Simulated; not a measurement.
# Data sheet: Si$_{2}$W (DFT)

Si₂W:
```
Si2W
1.0
   -1.60599     1.60599     3.90337
    1.60599    -1.60599     3.90337
    1.60599     1.60599    -3.90337
Si W
2 1
Direct
  0.33482   0.33482   0.00000
  0.66518   0.66518   0.00000
  0.00000   0.00000   0.00000
```

Space group I4/mmm (No. 139), MoSi2 or CaC2 type; conventional cell a = b = 3.2120 Å, c = 7.8067 Å, α = β = γ = 90.00°.

Method: the unnamed program at the r²SCAN level (PAW). Geometry: relaxed at this level of theory. Other levels are named where they apply.

### Cell and energy

* **Volume per atom**: 13.42 Å³
* **Density**: 9.90 g/cm³
* **Formation energy from the elements (no fitted shifts)**: -0.31 eV/atom

### Electronic structure

- Electronic character = metallic (no gap)
- Density of states at the Fermi level = 0.06 states/eV per atom (mean over ±0.08 eV)
- Gap with spin–orbit coupling = none (metallic)

### Mechanics

- Bulk modulus (Birch–Murnaghan fit): 232 GPa
- Pressure derivative B′: 4.4

### Phonons

- Highest zone-centre frequency = 455 cm⁻¹
- Zone-centre stability = no imaginary mode at Γ

### Charges

- Bader charges: Si -0.05, W +0.11 e

Measured values beside these (the calculation is for a static lattice, so differences also hold thermal and zero-point effects unless the basis says static lattice):

| quantity | measured | r²SCAN | basis and source |
|---|---|---|---|
| a (Å) | 3.214 | 3.212 | temperature not stated; as given in Orest Pavlosiuk, Przemysław Wojciech Swatek, Jian-Ping Wang et al., Physical review. B. (2022), arXiv:2202.05362 |
| c (Å) | 7.831 | 7.807 | temperature not stated; as given in Orest Pavlosiuk, Przemysław Wojciech Swatek, Jian-Ping Wang et al., Physical review. B. (2022), arXiv:2202.05362 |
| ΔH_f (eV/atom) | -0.28 | -0.31 | room temperature; 298 K; as given in Amanda Wang, Ryan Kingsbury, Matthew McDermott et al., Scientific Reports (2021), doi:10.1038/s41598-021-94550-5 |

Symmetry was held in the r²SCAN relaxation. The run is not spin-polarised. As this level gives no gap, phonon frequencies hold no LO–TO term and depend on the k-mesh and smearing (Fermi–Dirac, 0.1 eV here). The references are the lowest solids computed at this level, not always the standard phases. Spin–orbit coupling is left out wherever it is not named.

Potentials: the earlier of the program's two PAW sets. The files were generated under PBE; for other functionals the program regenerates the frozen cores, and for LDA and PBEsol the local potential too.
